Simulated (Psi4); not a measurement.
**C3H4 (cyclopropene) at M06-L/aug-cc-pVDZ**

Aim: the vertical electron affinity of C3H4 (cyclopropene) at M06-L/aug-cc-pVDZ, from 2 runs. 

The results are computed with Psi4 1.11.

**Experimental background.**

NIST CCCBDB quotes, for the gas: dipole moment 0.45 D.

How close the calculation comes is told below.

### Step 1. Starting point

C3H4: 7 atoms, total charge 0, spin state singlet. SMILES: `C1=CC1`. The shape is that of a PBE0-D4/def2-TZVP optimisation.

Bond lengths: C1–C2 1.287 Å, C1–C3 1.498 Å, C2–C3 1.498 Å, C1–H4 1.076 Å, C2–H5 1.076 Å, C3–H6 1.091 Å, C3–H7 1.091 Å. Some angles: C1–C2–C3 64.6°, C2–C1–C3 64.6°, C1–C3–C2 50.9°, C1–C2–H5 149.8°, C3–C2–H5 145.6°, C2–C1–H4 149.8°, C3–C1–H4 145.6°, C1–C3–H6 119.6°, C1–C3–H7 119.6°, C2–C3–H6 119.6°.

### Step 2. A single-point energy at M06-L/aug-cc-pVDZ

Input file job.inp:

```
memory 2.2 GB

molecule molecule1 {
  0 1
  C     -0.752090    -0.248530    -0.376670
  C      0.214970     0.558440    -0.641260
  C      0.341100    -0.196810     0.646440
  H     -1.695090    -0.691520    -0.647080
  H      0.670660     1.282600    -1.294370
  H      0.170440     0.318020     1.592540
  H      1.050010    -1.022200     0.720390
  units angstrom
  symmetry c1
  no_reorient
  no_com
}

set puream true
set e_convergence 1e-09
set d_convergence 1e-08
set scf_type pk
set dft_radial_points 99
set dft_spherical_points 590

result, w = energy("m06-l/aug-cc-pVDZ", return_wfn=True)
print_variables()
```

Command:

```sh
$ psi4 -i job.inp -o job.out -n 1
```

job.out:

```text
[...]
  Running in c1 symmetry.
[...]
  Nuclear repulsion =   64.112493711741237
[...]
  Multiplicity = 1
[...]
  Nalpha       = 11
  Nbeta        = 11
[...]
    Number of basis functions: 105
[...]
   @RKS iter   1:  -116.21982956162012   -1.07721e-01   7.77456e-03 DIIS/ADIIS
[...]
   @RKS iter  12:  -116.61845021106762   -1.16529e-12   1.73495e-09 DIIS
[...]
    Orbital Energies [Eh]
    ---------------------
    Doubly Occupied:
       1A    -10.074280     2A    -10.073251     3A    -10.070375
       4A     -0.840102     5A     -0.564256     6A     -0.530685
       7A     -0.467505     8A     -0.402536     9A     -0.314654
      10A     -0.268560    11A     -0.227974
[...]
  @RKS Final Energy:  -116.61845021106762
   => Energetics <=
    Nuclear Repulsion Energy =             64.1124937117412372
    One-Electron Energy =                -282.1681705797059294
    Two-Electron Energy =                 119.1718262098112859
    DFT Exchange-Correlation Energy =     -17.7345995529142400
    Empirical Dispersion Energy =           0.0000000000000000
    VV10 Nonlocal Energy =                  0.0000000000000000
    Total Energy =                       -116.6184502110676249
[...]
 Multipole Moments:
 ------------------------------------------------------------------------------------
     Multipole            Electronic (a.u.)      Nuclear  (a.u.)        Total (a.u.)
 ------------------------------------------------------------------------------------
 L = 1.  Multiply by 2.5417464519 to convert [e a0] to [Debye]
 Dipole X            :          1.7686074           -1.8521206           -0.0835132
 Dipole Y            :         -1.0204529            1.0686401            0.0481872
 Dipole Z            :          3.3518241           -3.5100907           -0.1582666
 Magnitude           :                                                    0.1853234
[...]
```

Wall time 64 s (1 thread of Intel Xeon Platinum 8259CL at 2.50GHz (Skylake/Cascade Lake), shared host); peak memory 1.1 GiB.

### Step 3. The doublet anion

Input file calc.inp:

```
memory 2.2 GB

molecule {
  -1 2
  C     -1.42124412    -0.46965363    -0.71180314
  C      0.40623443     1.05529866    -1.21180577
  C      0.64458558    -0.37191700     1.22159456
  H     -3.20325586    -1.30678341    -1.22280398
  H      1.26736372     2.42376273    -2.44600480
  H      0.32208492     0.60097070     3.00946444
  H      1.98423133    -1.93167804     1.36133980
  units bohr
  symmetry c1
  no_reorient
  no_com
}

set globals {
  reference            uks
  puream               true
  e_convergence        1e-09
  d_convergence        1e-08
  scf_type             pk
  dft_radial_points    99
  dft_spherical_points 590
  maxiter              100
}

energy('m06-l/aug-cc-pVDZ')
```

Command:

```sh
$ psi4 -i calc.inp -o calc.out -n 1
```

calc.out:

```text
[...]
  Running in c1 symmetry.
[...]
  Nuclear repulsion =   64.112493733963035
[...]
  Multiplicity = 2
[...]
  Nalpha       = 12
  Nbeta        = 11
[...]
    Number of basis functions: 105
[...]
   @UKS iter   1:  -115.78117447985623    3.30934e-01   1.03968e-02 DIIS/ADIIS
[...]
   @UKS iter  28:  -116.58515834718143    1.09424e-11   7.56146e-09 DIIS
[...]
   @S^2 Observed:                7.502203233E-01
[...]
    Orbital Energies [Eh]
    ---------------------
    Alpha Occupied:
       1A     -9.969066     2A     -9.966969     3A     -9.965948
       4A     -0.735470     5A     -0.462006     6A     -0.422379
       7A     -0.361008     8A     -0.301836     9A     -0.209530
      10A     -0.164111    11A     -0.124353    12A      0.069360
    Alpha Virtual:
      13A      0.078064    14A      0.085864    15A      0.091763
      16A      0.100379    17A      0.159326    18A      0.167491
      19A      0.182399    20A      0.198928    21A      0.206402
      22A      0.208875    23A      0.212272    24A      0.228133
      25A      0.240610    26A      0.249755    27A      0.261289
[...]
  @UKS Final Energy:  -116.58515834718143
   => Energetics <=
    Nuclear Repulsion Energy =             64.1124937339630350
    One-Electron Energy =                -284.4204776216946016
    Two-Electron Energy =                 121.5338379063314989
    DFT Exchange-Correlation Energy =     -17.8110123657813837
    Empirical Dispersion Energy =           0.0000000000000000
    VV10 Nonlocal Energy =                  0.0000000000000000
    Total Energy =                       -116.5851583471814337
  UHF NO Occupations:
  HONO-2 :   10  A 1.9999650
  HONO-1 :   11  A 1.9999512
[...]
 Multipole Moments:
 ------------------------------------------------------------------------------------
     Multipole            Electronic (a.u.)      Nuclear  (a.u.)        Total (a.u.)
 ------------------------------------------------------------------------------------
 L = 1.  Multiply by 2.5417464519 to convert [e a0] to [Debye]
 Dipole X            :          3.4749772           -1.8521206            1.6228566
 Dipole Y            :         -2.0049875            1.0686402           -0.9363474
 Dipole Z            :          6.5856184           -3.5100906            3.0755278
 Magnitude           :                                                    3.6012888
[...]
```

Run time: 3.2 min. Hardware: 1 thread of Intel Xeon Platinum 8259CL at 2.50GHz (Skylake/Cascade Lake), shared host; peak memory 1.1 GiB.

### Step 4. Outcome

At M06-L/aug-cc-pVDZ:

| quantity | value |
| --- | --- |
| singlet C3H4: total energy | -116.61845 Eh |
| singlet C3H4: dipole moment | 0.47 D |
| singlet C3H4: HOMO energy | -6.20 eV |
| singlet C3H4: LUMO energy | -0.66 eV |
| singlet C3H4: HOMO–LUMO gap | 5.54 eV |
| doublet anion: total energy | -116.58516 Eh |
| doublet anion: HOMO energy (highest over α and β) | 1.89 eV |
| doublet anion: LUMO energy (lowest over α and β) | 2.12 eV |
| doublet anion: ⟨S²⟩ | 0.750 |
| vertical electron affinity (to the doublet anion) | -0.906 eV |

The anion lies 0.91 eV (20.9 kcal/mol) above the neutral: the electron isn't bound at this level, and such a value depends on the basis. With no_com the log's rotational constants are taken about the origin, not the centre of mass, so they aren't the molecule's. At M06-L/aug-cc-pVDZ: The measured dipole moment is 0.45 D (NIST CCCBDB); the computed value is 0.02 D (5 %) too high. The HOMO (doublet anion) lies at positive energy, 1.89 eV, from the functional's self-interaction, a short basis or an electron that isn't bound; only total energies against the neutral tell.
